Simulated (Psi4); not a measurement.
# C4H4N2 (SMILES c1cnccn1): BHLYP/cc-pVDZ

Aim: the vertical ionisation energy of C4H4N2 at BHLYP/cc-pVDZ, from 2 runs. 

The calculation is run with Psi4 1.11.

**Experimental background.**

Pyrazine is a planar aromatic ring with two nitrogen atoms opposite each other, whose lone pairs (n) lie in the ring plane and whose π orbitals extend above and below it.

X-ray absorption of the vapour probes the empty orbitals from the 1s levels. At the carbon K-edge, the ground state has pre-edge peaks at 285.3 eV (1s → 1π*) and 285.8 eV (1s → 2π*), a σ*/Rydberg shoulder near 288.2 eV and a 3π* peak near 289.1 eV [2]. At the nitrogen K-edge, the 1π* and 3π* peaks lie at 398.7 and 402.9 eV [2]. The pre-edge positions come from earlier synchrotron work, to which the energy scale was aligned [2]. The 1π*–3π* separations, 3.8 eV for carbon and 4.2 eV for nitrogen, are unaffected by a uniform offset. A non-relativistic calculation should place the absolute energies too low, by roughly 0.1 eV for carbon and 0.2 eV for nitrogen.

Excitation at 266 nm opens vacancies in the π and n orbitals, giving transient bands assigned with the help of calculated spectra [2]:

- **¹B₂u (ππ*):** C 1s → π at 281.4 eV, seen only in about the first 50 fs [2].
- **¹B₃u (nπ*):** C 1s → π* at 287.2 eV; N 1s → n, 1π* and 3π* near 395.3, 397.6 and 401 eV [2].
- **¹Au (nπ*):** C 1s → π* at 284.2 eV; N 1s → n and 1π* at about 396.4 and 399.5 eV [2].

A carbon 1s → n band centred at 282.2 eV, initially broad, is shared by both nπ* states [2]. These bands belong to moving molecules, so a spectrum computed at one fixed geometry is not their direct counterpart.

The ring mode Q6a in S₁ (¹B₃u) appears as quantum beats in time-resolved photoelectron imaging of a molecular beam. Their Fourier transform gives 560 ± 40 cm⁻¹ for pyrazine-h4 and 550 ± 40 cm⁻¹ for pyrazine-d4, assigned by agreement with the known S₁ frequencies [1]. The difference lies well within the uncertainties and does not determine the isotope shift.

Sources

[1] "Ultrafast Internal Conversion of Aromatic Molecules Studied by Photoelectron Spectroscopy using Sub-20 fs Laser Pulses" (2014, doi:10.3390/molecules19022410)
[2] "Electronic dynamics created at conical intersections and its dephasing in aqueous solution" (2024, doi:10.1038/s41567-024-02703-w)

The runs below aren't set against these values.

**1. Starting point**

C4H4N2 has 10 atoms, charge 0, and is taken as a singlet. As SMILES, `c1cnccn1`. The shape is that of a PBE0-D4/def2-TZVP optimisation.

Bond lengths: C1–C2 1.388 Å, C2–N3 1.327 Å, N3–C4 1.327 Å, C4–C5 1.388 Å, C1–N6 1.327 Å, C5–N6 1.327 Å, C1–H7 1.086 Å, C2–H8 1.086 Å, C4–H9 1.086 Å, C5–H10 1.086 Å. Some angles: C1–C2–N3 122.0°, C2–C1–N6 122.0°, C2–N3–C4 116.1°, N3–C4–C5 122.0°, C4–C5–N6 122.0°, C1–N6–C5 116.1°, C1–C2–H8 120.8°, N3–C2–H8 117.2°, C2–C1–H7 120.8°, N6–C1–H7 117.2°. A long bond or contact: C2–C5 2.645 Å.

**2. Energy and gradient at BHLYP/cc-pVDZ**

input.in

```
memory 1600 MB

molecule m {
  0 1
  C      0.476600    -0.947700    -0.800200
  C     -0.498600    -1.217100     0.150600
  N     -0.972600    -0.276100     0.956700
  C     -0.460000     0.937500     0.800700
  C      0.515200     1.206900    -0.150000
  N      0.989300     0.265900    -0.956100
  H      0.851400    -1.732600    -1.450700
  H     -0.905400    -2.218000     0.262200
  H     -0.834800     1.722400     1.451200
  H      0.922000     2.207800    -0.261700
  symmetry c1
  no_reorient
  no_com
}

set basis cc-pVDZ
set puream true
set e_convergence 1e-09
set d_convergence 1e-08
set scf_type pk
set dft_radial_points 99
set dft_spherical_points 590

e, wfn = gradient('bhhlyp', return_wfn=True)
```

Launch:

```
$ psi4 -i input.in -o input.out -n 1
```

input.out:

```text
[...]
  Running in c1 symmetry.
[...]
  Nuclear repulsion =  209.929167612492250
[...]
  Multiplicity = 1
[...]
  Nalpha       = 21
  Nbeta        = 21
[...]
    Number of basis functions: 104
[...]
   @RKS iter   1:  -264.04727837355171   -2.80139e-01   4.49083e-03 ADIIS/DIIS
[...]
   @RKS iter  10:  -264.17395947977184   -6.08793e-11   7.16428e-09 DIIS
[...]
    Orbital Energies [Eh]
    ---------------------
    Doubly Occupied:
       1A    -14.829929     2A    -14.829893     3A    -10.643986
       4A    -10.643961     5A    -10.643198     6A    -10.643187
       7A     -1.122182     8A     -1.041308     9A     -0.895187
      10A     -0.762026    11A     -0.756821    12A     -0.613435
      13A     -0.600175    14A     -0.567548    15A     -0.512318
      16A     -0.495469    17A     -0.458842    18A     -0.389280
      19A     -0.381874    20A     -0.319154    21A     -0.315750
[...]
  @RKS Final Energy:  -264.17395947977184
   => Energetics <=
    Nuclear Repulsion Energy =            209.9291676124922503
    One-Electron Energy =                -771.4626101872619302
    Two-Electron Energy =                 316.5437973970566645
    DFT Exchange-Correlation Energy =     -19.1843143020588371
    Empirical Dispersion Energy =           0.0000000000000000
    VV10 Nonlocal Energy =                  0.0000000000000000
    Total Energy =                       -264.1739594797718382
[...]
 Multipole Moments:
 ------------------------------------------------------------------------------------
     Multipole            Electronic (a.u.)      Nuclear  (a.u.)        Total (a.u.)
 ------------------------------------------------------------------------------------
 L = 1.  Multiply by 2.5417464519 to convert [e a0] to [Debye]
 Dipole X            :         -0.6601393            0.6600813           -0.0000580
 Dipole Y            :          0.4047338           -0.4047793           -0.0000456
 Dipole Z            :         -0.0223514            0.0222988           -0.0000526
 Magnitude           :                                                    0.0000906
[...]
  -Total Gradient:
     Atom            X                  Y                   Z
    ------   -----------------  -----------------  -----------------
       1       -0.000389973647    -0.001232994137     0.000018299173
       2        0.000341345022    -0.000993586311    -0.000690593862
       3       -0.000166270155    -0.000022337906     0.000187440034
       4        0.000394847106     0.001204132720    -0.000064004182
       5       -0.000392627627     0.000990362186     0.000757354217
       6        0.000204196935     0.000050552152    -0.000197085450
       7        0.000041163972    -0.000134088160    -0.000089106393
       8       -0.000047617663    -0.000175904230    -0.000004905254
       9       -0.000038613138     0.000132999758     0.000090030414
      10        0.000053544710     0.000180864762    -0.000007432187
[...]
```

Run time: 43 s. Hardware: 1 thread of Intel Xeon Platinum 8488C (Sapphire Rapids), shared host; peak memory 0.74 GiB.

**3. The doublet cation: the energy at UBHLYP/cc-pVDZ**

input.json

```json
{
  "schema_name": "qcschema_input",
  "schema_version": 1,
  "molecule": {
    "schema_name": "qcschema_molecule",
    "schema_version": 2,
    "symbols": ["C", "C", "N", "C", "C", "N", "H", "H", "H", "H"],
    "geometry": [0.90064347, -1.79089345, -1.51215884, -0.94221745, -2.29998567, 0.28459275, -1.83794763, -0.52175338, 1.80790098, -0.86927402, 1.77161824, 1.51310371, 0.9735869, 2.28071046, -0.28345892, 1.86950606, 0.50247818, -1.80676715, 1.60891282, -3.27413948, -2.74142569, -1.71095803, -4.19141254, 0.49548619, -1.57754337, 3.25486428, 2.74237055, 1.74232749, 4.17213734, -0.49454133],
    "molecular_charge": 1,
    "molecular_multiplicity": 2,
    "fix_symmetry": "c1",
    "fix_com": true,
    "fix_orientation": true
  },
  "driver": "energy",
  "model": {
    "method": "bhhlyp",
    "basis": "cc-pVDZ"
  },
  "keywords": {
    "reference": "uks",
    "puream": true,
    "e_convergence": 1e-09,
    "d_convergence": 1e-08,
    "scf_type": "pk",
    "dft_radial_points": 99,
    "dft_spherical_points": 590,
    "maxiter": 100
  }
}
```

Launch:

```
$ psi4 --qcschema input.json -n 1 --memory 1600MB
```

stdout:

```text
[...]
  Running in c1 symmetry.
[...]
  Nuclear repulsion =  209.929167630657332
[...]
  Multiplicity = 2
[...]
  Nalpha       = 21
  Nbeta        = 20
[...]
    Number of basis functions: 104
[...]
   @UKS iter   1:  -263.76810111475032   -9.61540e-04   2.62478e-03 ADIIS/DIIS
[...]
   @UKS iter  20:  -263.81553857936126    7.65112e-11   7.39236e-09 DIIS
[...]
   @S^2 Observed:                7.590066860E-01
[...]
    Orbital Energies [Eh]
    ---------------------
    Alpha Occupied:
       1A    -15.126930     2A    -15.126843     3A    -10.897849
       4A    -10.897820     5A    -10.897046     6A    -10.897034
       7A     -1.388160     8A     -1.312972     9A     -1.146891
      10A     -1.021931    11A     -1.011273    12A     -0.867595
      13A     -0.864215    14A     -0.802196    15A     -0.752985
      16A     -0.746552    17A     -0.701735    18A     -0.694032
      19A     -0.646428    20A     -0.604986    21A     -0.552780
    Alpha Virtual:
      22A     -0.262330    23A     -0.208900    24A     -0.071888
      25A     -0.051586    26A     -0.044908    27A     -0.018641
[...]
  @UKS Final Energy:  -263.81553857936126
   => Energetics <=
    Nuclear Repulsion Energy =            209.9291676306573322
    One-Electron Energy =                -760.8439841937329220
    Two-Electron Energy =                 306.0727094228051328
    DFT Exchange-Correlation Energy =     -18.9734314390907457
    Empirical Dispersion Energy =           0.0000000000000000
    VV10 Nonlocal Energy =                  0.0000000000000000
    Total Energy =                       -263.8155385793612595
[...]
 Multipole Moments:
 ------------------------------------------------------------------------------------
     Multipole            Electronic (a.u.)      Nuclear  (a.u.)        Total (a.u.)
 ------------------------------------------------------------------------------------
 L = 1.  Multiply by 2.5417464519 to convert [e a0] to [Debye]
 Dipole X            :         -0.6440126            0.6600813            0.0160687
 Dipole Y            :          0.3951705           -0.4047793           -0.0096088
 Dipole Z            :         -0.0222203            0.0222987            0.0000784
 Magnitude           :                                                    0.0187227
[...]
```

The result, in JSON:

```text
{
 "driver": "energy",
 "model": {
  "method": "bhhlyp",
  "basis": "cc-pVDZ"
 },
 "success": true,
 "return_result": -263.81553857936126,
 "properties": {
  "calcinfo_nbasis": 104,
  "calcinfo_nmo": 104,
  "calcinfo_nalpha": 21,
  "calcinfo_nbeta": 20,
  "calcinfo_natom": 10,
  "nuclear_repulsion_energy": 209.92916763065733,
  "return_energy": -263.81553857936126,
  "scf_one_electron_energy": -760.8439841937329,
  "scf_two_electron_energy": 306.07270942280513,
  "scf_xc_energy": -18.973431439090746,
  "scf_dipole_moment": [0.01606873058011904, -0.009608789787727834, 7.842774531538477e-05],
  "scf_total_energy": -263.81553857936126,
  "scf_iterations": 20
 }
}
```

Run time: 71 s. Hardware: 1 thread of Intel Xeon Platinum 8488C (Sapphire Rapids), shared host; peak memory 0.75 GiB.

**4. Summary of results**

Level: BHLYP/cc-pVDZ.

```
                                          quantity          value
                      singlet C4H4N2: total energy  -264.17396 Eh
                     singlet C4H4N2: dipole moment         0.00 D
                       singlet C4H4N2: HOMO energy       -8.59 eV
                       singlet C4H4N2: LUMO energy       -0.10 eV
                     singlet C4H4N2: HOMO–LUMO gap        8.49 eV
          singlet C4H4N2: largest force on an atom     0.067 eV/Å
                      doublet cation: total energy  -263.81554 Eh
doublet cation: HOMO energy (highest over α and β)      -15.04 eV
 doublet cation: LUMO energy (lowest over α and β)      -10.92 eV
                              doublet cation: ⟨S²⟩          0.759
vertical ionisation energy (to the doublet cation)       9.753 eV
```

In words: Removing an electron at fixed nuclei costs 9.75 eV (225 kcal/mol). −ε(HOMO) before ionisation, 8.59 eV, is 1.16 eV below this ionisation energy.
